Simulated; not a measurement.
# C₂H₃NO₂: Born-Oppenheimer dynamics

Aim: follow C₂H₃NO₂ for 50 steps at constant energy (1000 K) and see how far bonds stretch and how energy moves between motion and potential.

Computed with an electronic-structure code, Gaussian basis. Level: r2SCAN/def2-SVP with rVV10 dispersion.

## 1. Structure used throughout

The structure was relaxed beforehand with PBE0-D4 in a triple-zeta def2 set.

SMILES `N#COCO`, 8 atoms, charge 0, spin multiplicity 1.

Atoms are counted from 1 here; the program's logs count them from 0.

Bond lengths: N1–C2 1.155 Å, C2–O3 1.281 Å, O3–C4 1.473 Å, C4–O5 1.355 Å, C4–H6 1.090 Å, C4–H7 1.095 Å, O5–H8 0.962 Å. Angles: N1–C2–O3 179.2°, C2–O3–C4 114.4°, O3–C4–O5 108.1°, O3–C4–H6 107.4°, O3–C4–H7 106.4°, O5–C4–H6 108.6°, O5–C4–H7 114.6°, H6–C4–H7 111.5°, C4–O5–H8 110.0°.

## 2. Dynamics

File in.yaml:

```yaml
crystal:
  periodic: [false, false, false]
  atoms:
    - {symbol: N, position_ang: [-1.542372, -0.012698, 2.297914]}
    - {symbol: C, position_ang: [-1.155694, 0.240559, 1.239295]}
    - {symbol: O, position_ang: [-0.734398, 0.537233, 0.066869]}
    - {symbol: C, position_ang: [0.351814, -0.326914, -0.425225]}
    - {symbol: O, position_ang: [0.820423, 0.204103, -1.580556]}
    - {symbol: H, position_ang: [-0.081415, -1.303237, -0.641472]}
    - {symbol: H, position_ang: [1.090221, -0.386200, 0.381109]}
    - {symbol: H, position_ang: [1.343421, 0.990054, -1.393736]}
basis:
  gaussian: {orbitals: def2-SVP}
hamiltonian: {xc: {name: r2SCAN}, dispersion: rvv10}
md: {timestep: 1 fs, n_steps: 50, ensemble: nve, temperature: 1000, initial_velocities: maxwell_boltzmann, seed: 158}
```

Run with:

```sh
dft run in.yaml --threads 2 --pin off --events-out ev --progress --plain --max-ram 4352MiB
```

The program printed:

```text
Functional definition: r2SCAN+rVV10
  name "r2SCAN+rVV10"
  cite "Furness, Kaplan, Ning, Perdew & Sun, J. Phys. Chem. Lett. 11, 8208 (2020) doi:10.1021/acs.jpclett.0c02405"
  cite "Furness, Kaplan, Ning, Perdew & Sun, J. Phys. Chem. Lett. 11, 9248 (2020) doi:10.1021/acs.jpclett.0c03077"
  cite "Vydrov & Van Voorhis, J. Chem. Phys. 133, 244103 (2010) doi:10.1063/1.3521275"
  cite "Sabatini, Gorni & de Gironcoli, Phys. Rev. B 87, 041108(R) (2013) doi:10.1103/PhysRevB.87.041108"
  cite "Ning et al., Phys. Rev. B 106, 075422 (2022) doi:10.1103/PhysRevB.106.075422"
  parent "r2scan"
  parameter k0 = 0.174
  parameter k1 = 0.065
  parameter a1 = 4.9479
  exchange = r2scan_x(k0 = k0, k1 = k1, a1 = a1)
  correlation = r2scan_c + rvv10(11.95, 0.0093)
948 factors; their error is unknown
mean field evaluation 1: about -7686.7438 eV, gradient 6.0e1 eV
mean field evaluation 2: about -7666.6142 eV, gradient 1.1e2 eV
mean field evaluation 4: about -7693.6123 eV, gradient 7.3e0 eV
mean field evaluation 8: about -7693.7150 eV, gradient 1.6e-1 eV
mean field evaluation 16: about -7693.6728 eV, gradient 5.9e-5 eV
mean field -7693.67283417 eV, -282.7372616970 hartree, gradient 1.0e-5 eV, S^2 0.000000; 0 other end points of the search recorded, 0 dependent functions left out
the calculation of the forces begins
reference -7693.67284099 eV, -282.7372619476 hartree; 19, 19 occupied and 66, 66 virtual orbitals, 948 factors
md step     0: t =     0.00 fs  T =  1000.0 K  F+E_penalty+E_count = -7693.67283417 eV  E_kin = 0.775560 eV  conserved = -7692.89727418 eV  (28 SCF iters)
these checks for a lower state are left out or cut short: starts, cluster_reference, orbital_swaps, neighbouring_geometries, increment
948 factors; their error is unknown
mean field -7693.60174979 eV, -282.7346493942 hartree, gradient 2.2e-5 eV, S^2 0.000000; 0 other end points of the search recorded, 0 dependent functions left out
the calculation of the forces begins
reference -7693.60175666 eV, -282.7346496469 hartree; 19, 19 occupied and 66, 66 virtual orbitals, 948 factors
md step     1: t =     1.00 fs  T =   913.0 K  F+E_penalty+E_count = -7693.60174979 eV  E_kin = 0.708119 eV  conserved = -7692.89363126 eV  (30 SCF iters)
these checks for a lower state are left out or cut short: starts, cluster_reference, orbital_swaps, neighbouring_geometries, increment
948 factors; their error is unknown
mean field evaluation 32: about -7693.4892 eV, gradient 2.2e-5 eV
mean field -7693.48918939 eV, -282.7305128757 hartree, gradient 2.2e-5 eV, S^2 0.000000; 0 other end points of the search recorded, 0 dependent functions left out
the calculation of the forces begins
reference -7693.48919632 eV, -282.7305131304 hartree; 19, 19 occupied and 66, 66 virtual orbitals, 948 factors
md step     2: t =     2.00 fs  T =   775.7 K  F+E_penalty+E_count = -7693.48918939 eV  E_kin = 0.601578 eV  conserved = -7692.88761145 eV  (30 SCF iters)
[... from here on, the SCF cycles and remarks between the steps are left out ...]
md step     3: t =     3.00 fs  T =   688.0 K  F+E_penalty+E_count = -7693.42138870 eV  E_kin = 0.533585 eV  conserved = -7692.88780354 eV  (30 SCF iters)
md step     4: t =     4.00 fs  T =   652.2 K  F+E_penalty+E_count = -7693.39795329 eV  E_kin = 0.505836 eV  conserved = -7692.89211772 eV  (30 SCF iters)
md step     5: t =     5.00 fs  T =   595.2 K  F+E_penalty+E_count = -7693.35543742 eV  E_kin = 0.461629 eV  conserved = -7692.89380851 eV  (30 SCF iters)
md step     6: t =     6.00 fs  T =   482.3 K  F+E_penalty+E_count = -7693.26519035 eV  E_kin = 0.374080 eV  conserved = -7692.89111060 eV  (30 SCF iters)
md step     7: t =     7.00 fs  T =   359.1 K  F+E_penalty+E_count = -7693.16549411 eV  E_kin = 0.278466 eV  conserved = -7692.88702772 eV  (31 SCF iters)
md step     8: t =     8.00 fs  T =   295.6 K  F+E_penalty+E_count = -7693.11562567 eV  E_kin = 0.229263 eV  conserved = -7692.88636248 eV  (32 SCF iters)
md step     9: t =     9.00 fs  T =   307.3 K  F+E_penalty+E_count = -7693.12710340 eV  E_kin = 0.238344 eV  conserved = -7692.88875924 eV  (32 SCF iters)
md step    10: t =    10.00 fs  T =   352.7 K  F+E_penalty+E_count = -7693.16490466 eV  E_kin = 0.273521 eV  conserved = -7692.89138329 eV  (32 SCF iters)
md step    11: t =    11.00 fs  T =   383.8 K  F+E_penalty+E_count = -7693.18999177 eV  E_kin = 0.297662 eV  conserved = -7692.89232969 eV  (33 SCF iters)
md step    12: t =    12.00 fs  T =   388.5 K  F+E_penalty+E_count = -7693.19159724 eV  E_kin = 0.301296 eV  conserved = -7692.89030087 eV  (32 SCF iters)
md step    13: t =    13.00 fs  T =   399.8 K  F+E_penalty+E_count = -7693.19909138 eV  E_kin = 0.310079 eV  conserved = -7692.88901215 eV  (31 SCF iters)
md step    14: t =    14.00 fs  T =   433.5 K  F+E_penalty+E_count = -7693.22793711 eV  E_kin = 0.336192 eV  conserved = -7692.89174531 eV  (32 SCF iters)
md step    15: t =    15.00 fs  T =   448.7 K  F+E_penalty+E_count = -7693.24094110 eV  E_kin = 0.347993 eV  conserved = -7692.89294767 eV  (31 SCF iters)
md step    16: t =    16.00 fs  T =   422.7 K  F+E_penalty+E_count = -7693.21861190 eV  E_kin = 0.327849 eV  conserved = -7692.89076256 eV  (32 SCF iters)
md step    17: t =    17.00 fs  T =   385.9 K  F+E_penalty+E_count = -7693.18832652 eV  E_kin = 0.299314 eV  conserved = -7692.88901284 eV  (32 SCF iters)
md step    18: t =    18.00 fs  T =   372.4 K  F+E_penalty+E_count = -7693.17714576 eV  E_kin = 0.288846 eV  conserved = -7692.88829930 eV  (28 SCF iters)
md step    19: t =    19.00 fs  T =   398.3 K  F+E_penalty+E_count = -7693.19715666 eV  E_kin = 0.308873 eV  conserved = -7692.88828390 eV  (32 SCF iters)
md step    20: t =    20.00 fs  T =   461.1 K  F+E_penalty+E_count = -7693.24739828 eV  E_kin = 0.357586 eV  conserved = -7692.88981183 eV  (32 SCF iters)
md step    21: t =    21.00 fs  T =   530.4 K  F+E_penalty+E_count = -7693.30380179 eV  E_kin = 0.411364 eV  conserved = -7692.89243808 eV  (32 SCF iters)
md step    22: t =    22.00 fs  T =   561.9 K  F+E_penalty+E_count = -7693.32887870 eV  E_kin = 0.435798 eV  conserved = -7692.89308055 eV  (32 SCF iters)
md step    23: t =    23.00 fs  T =   552.4 K  F+E_penalty+E_count = -7693.31779999 eV  E_kin = 0.428422 eV  conserved = -7692.88937833 eV  (31 SCF iters)
md step    24: t =    24.00 fs  T =   565.1 K  F+E_penalty+E_count = -7693.32493398 eV  E_kin = 0.438292 eV  conserved = -7692.88664171 eV  (31 SCF iters)
md step    25: t =    25.00 fs  T =   639.8 K  F+E_penalty+E_count = -7693.38670478 eV  E_kin = 0.496188 eV  conserved = -7692.89051709 eV  (31 SCF iters)
md step    26: t =    26.00 fs  T =   714.7 K  F+E_penalty+E_count = -7693.44918944 eV  E_kin = 0.554281 eV  conserved = -7692.89490840 eV  (31 SCF iters)
md step    27: t =    27.00 fs  T =   714.2 K  F+E_penalty+E_count = -7693.44802926 eV  E_kin = 0.553872 eV  conserved = -7692.89415705 eV  (31 SCF iters)
md step    28: t =    28.00 fs  T =   645.8 K  F+E_penalty+E_count = -7693.39141074 eV  E_kin = 0.500846 eV  conserved = -7692.89056439 eV  (31 SCF iters)
md step    29: t =    29.00 fs  T =   573.9 K  F+E_penalty+E_count = -7693.33311267 eV  E_kin = 0.445108 eV  conserved = -7692.88800482 eV  (31 SCF iters)
md step    30: t =    30.00 fs  T =   547.8 K  F+E_penalty+E_count = -7693.31300550 eV  E_kin = 0.424831 eV  conserved = -7692.88817459 eV  (31 SCF iters)
md step    31: t =    31.00 fs  T =   565.5 K  F+E_penalty+E_count = -7693.32885694 eV  E_kin = 0.438603 eV  conserved = -7692.89025437 eV  (30 SCF iters)
md step    32: t =    32.00 fs  T =   590.8 K  F+E_penalty+E_count = -7693.34985573 eV  E_kin = 0.458192 eV  conserved = -7692.89166399 eV  (30 SCF iters)
md step    33: t =    33.00 fs  T =   598.7 K  F+E_penalty+E_count = -7693.35548653 eV  E_kin = 0.464337 eV  conserved = -7692.89114909 eV  (30 SCF iters)
md step    34: t =    34.00 fs  T =   597.1 K  F+E_penalty+E_count = -7693.35319342 eV  E_kin = 0.463084 eV  conserved = -7692.89010944 eV  (30 SCF iters)
md step    35: t =    35.00 fs  T =   602.3 K  F+E_penalty+E_count = -7693.35749629 eV  E_kin = 0.467108 eV  conserved = -7692.89038802 eV  (30 SCF iters)
md step    36: t =    36.00 fs  T =   607.6 K  F+E_penalty+E_count = -7693.36325258 eV  E_kin = 0.471266 eV  conserved = -7692.89198707 eV  (30 SCF iters)
md step    37: t =    37.00 fs  T =   589.4 K  F+E_penalty+E_count = -7693.34910127 eV  E_kin = 0.457123 eV  conserved = -7692.89197853 eV  (28 SCF iters)
md step    38: t =    38.00 fs  T =   547.3 K  F+E_penalty+E_count = -7693.31482657 eV  E_kin = 0.424494 eV  conserved = -7692.89033245 eV  (31 SCF iters)
md step    39: t =    39.00 fs  T =   507.2 K  F+E_penalty+E_count = -7693.28274020 eV  E_kin = 0.393340 eV  conserved = -7692.88940037 eV  (31 SCF iters)
md step    40: t =    40.00 fs  T =   486.2 K  F+E_penalty+E_count = -7693.26662783 eV  E_kin = 0.377109 eV  conserved = -7692.88951862 eV  (31 SCF iters)
md step    41: t =    41.00 fs  T =   484.8 K  F+E_penalty+E_count = -7693.26570000 eV  E_kin = 0.376025 eV  conserved = -7692.88967455 eV  (31 SCF iters)
md step    42: t =    42.00 fs  T =   496.6 K  F+E_penalty+E_count = -7693.27591190 eV  E_kin = 0.385128 eV  conserved = -7692.89078393 eV  (31 SCF iters)
md step    43: t =    43.00 fs  T =   499.3 K  F+E_penalty+E_count = -7693.27976518 eV  E_kin = 0.387248 eV  conserved = -7692.89251674 eV  (31 SCF iters)
md step    44: t =    44.00 fs  T =   470.7 K  F+E_penalty+E_count = -7693.25599509 eV  E_kin = 0.365058 eV  conserved = -7692.89093664 eV  (32 SCF iters)
md step    45: t =    45.00 fs  T =   442.8 K  F+E_penalty+E_count = -7693.23036431 eV  E_kin = 0.343394 eV  conserved = -7692.88697062 eV  (31 SCF iters)
md step    46: t =    46.00 fs  T =   476.8 K  F+E_penalty+E_count = -7693.25743975 eV  E_kin = 0.369776 eV  conserved = -7692.88766417 eV  (31 SCF iters)
md step    47: t =    47.00 fs  T =   558.3 K  F+E_penalty+E_count = -7693.32602516 eV  E_kin = 0.433001 eV  conserved = -7692.89302395 eV  (31 SCF iters)
md step    48: t =    48.00 fs  T =   597.6 K  F+E_penalty+E_count = -7693.35924562 eV  E_kin = 0.463499 eV  conserved = -7692.89574704 eV  (31 SCF iters)
md step    49: t =    49.00 fs  T =   544.0 K  F+E_penalty+E_count = -7693.31513936 eV  E_kin = 0.421915 eV  conserved = -7692.89322436 eV  (31 SCF iters)
these checks for a lower state are left out or cut short: starts, cluster_reference, orbital_swaps, neighbouring_geometries, increment
948 factors; their error is unknown
mean field -7693.22950150 eV, -282.7209695217 hartree, gradient 1.4e-5 eV, S^2 0.000000; 0 other end points of the search recorded, 0 dependent functions left out
the calculation of the forces begins
reference -7693.22950818 eV, -282.7209697673 hartree; 19, 19 occupied and 66, 66 virtual orbitals, 948 factors
948 factors; their error is unknown
mean field evaluation 416: about -7693.2738 eV, gradient 7.2e-2 eV
mean field -7693.22950150 eV, -282.7209695217 hartree, gradient 1.5e-5 eV, S^2 0.000000; 1 other end points of the search recorded, 0 dependent functions left out
the calculation of the forces begins
reference -7693.22950818 eV, -282.7209697673 hartree; 19, 19 occupied and 66, 66 virtual orbitals, 948 factors
md step    50: t =    50.00 fs  T =   439.2 K  F+E_penalty+E_count = -7693.22950150 eV  E_kin = 0.340627 eV  conserved = -7692.88887487 eV  (29 SCF iters)
Total energy: -7693.22950818 eV, -282.7209697673 hartree
Atom 0 at    -1.538817     0.074558     2.336136 Å, force     1.473870     0.693790    -1.284583 eV/Å
Atom 1 at    -1.040877     0.294343     1.276990 Å, force    -2.402490    -0.976258     1.335223 eV/Å
Atom 2 at    -0.881791     0.390477     0.005665 Å, force     1.610247    -0.882128    -0.080033 eV/Å
Atom 3 at     0.340912    -0.446132    -0.508511 Å, force     1.248074     2.884055     0.890025 eV/Å
Atom 4 at     0.872182     0.345026    -1.520889 Å, force    -1.211919    -2.316766     0.104549 eV/Å
Atom 5 at    -0.019297    -1.415723    -0.855954 Å, force    -0.312234     0.008541    -0.235526 eV/Å
Atom 6 at     1.046052    -0.521907     0.413914 Å, force    -1.096300    -0.169288    -1.320060 eV/Å
Atom 7 at     1.555757     0.898032    -1.175549 Å, force     0.690752     0.758054     0.590404 eV/Å
Dipole moment:     0.829158    -0.135609    -0.558511 e Å
```

Wall time 3.3 min (2 threads of Arm Neoverse V1, shared host).

## 3. Frames and traces

One row in 4; energies are counted from the first frame:

```
time (fs)  T (K)  potential (meV)  conserved (meV)  O3–C4 (Å)
      0.0   1000              0.0             0.00      1.473
      4.0    652            274.9             5.16      1.573
      8.0    296            557.2            10.91      1.642
     12.0    388            481.2             6.97      1.668
     16.0    423            454.2             6.51      1.645
     20.0    461            425.4             7.46      1.587
     24.0    565            347.9            10.63      1.511
     28.0    646            281.4             6.71      1.438
     32.0    591            323.0             5.61      1.401
     36.0    608            309.6             5.29      1.418
     40.0    486            406.2             7.75      1.467
     44.0    471            416.8             6.34      1.522
     48.0    598            313.6             1.53      1.560
```

Positions (Å) and forces (eV/Å) at 50.0 fs:

```xyz
8

N    -1.539    0.075    2.336    1.474    0.694   -1.285
C    -1.041    0.294    1.277   -2.402   -0.976    1.335
O    -0.882    0.390    0.006    1.610   -0.882   -0.080
C     0.341   -0.446   -0.509    1.248    2.884    0.890
O     0.872    0.345   -1.521   -1.212   -2.317    0.105
H    -0.019   -1.416   -0.856   -0.312    0.009   -0.236
H     1.046   -0.522    0.414   -1.096   -0.169   -1.320
H     1.556    0.898   -1.176    0.691    0.758    0.590
```

## 4. Summary of results

| quantity | value |
| --- | --- |
| length | 50 steps of 1.0 fs |
| temperature, first and last frame | 1000, 439 K |
| temperature, second half | mean 559 K, from 439 to 715 K |
| swing of the potential | 557 meV |
| largest change of the conserved energy | 10.91 meV |
| range of O3–C4 | 1.400 to 1.668 Å |

From 1000 K at the start the temperature swings between 296 and 1000 K: with 8 atoms it has no steady value yet; starting near a minimum, about half of the kinetic energy flows into the potential. The conserved energy moves by 10.91 meV, 2.0 % of the potential's swing, so the step is short enough for this stretch. O3–C4 swings most, by 0.27 Å; no bond breaks. A run of 50 fs gives no averages.
